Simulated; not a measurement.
In LDA in a plane-wave PAW code, Bi₂Se₃ in the trigonal phase (R-3m; Bi on 6c, Se on 3a, Se on 6c) relaxes to a = 4.104 Å, c = 27.937 Å. Bi has 6 nearest neighbours from 2.84 Å (octahedral); Se on 3a has 6 nearest neighbours from 3.04 Å (octahedral); Se on 6c has 3 nearest neighbours from 2.84 Å (trigonal pyramidal). Against the elements it lies at -0.37 eV/atom, with no fitted shifts.

Electronic character: no gap, with almost no states at the Fermi level (zero-gap or semimetallic).

The bulk modulus is 37.9 GPa.

Measured, for comparison: gap (eV) 0.30 [temperature not stated; as given in Sudong Park, Byungki Ryu, Journal of the Korean Physical Society (2016), arXiv:1610.06451] against 0.00 (no spin–orbit coupling); a (Å) 4.143 [temperature not stated; as given in Xin Luo, Michael B. Sullivan, Su Ying Quek, Physical Review B (2012), arXiv:1308.1523] against 4.104; c (Å) 28.636 [temperature not stated; as given in Xin Luo, Michael B. Sullivan, Su Ying Quek, Physical Review B (2012), arXiv:1308.1523] against 27.937. The calculation is for a static lattice.

Symmetry was held in the LDA relaxation. A crystal of weakly bound layers computed without a dispersion correction: the cell and the soft elastic constants depend strongly on that. The references are the lowest solids computed at this level, not always the standard phases. Spin–orbit coupling is left out wherever it is not named.

Potentials: the earlier of the program's two PAW sets. The files were generated under PBE; for other functionals the program regenerates the frozen cores, and for LDA and PBEsol the local potential too.
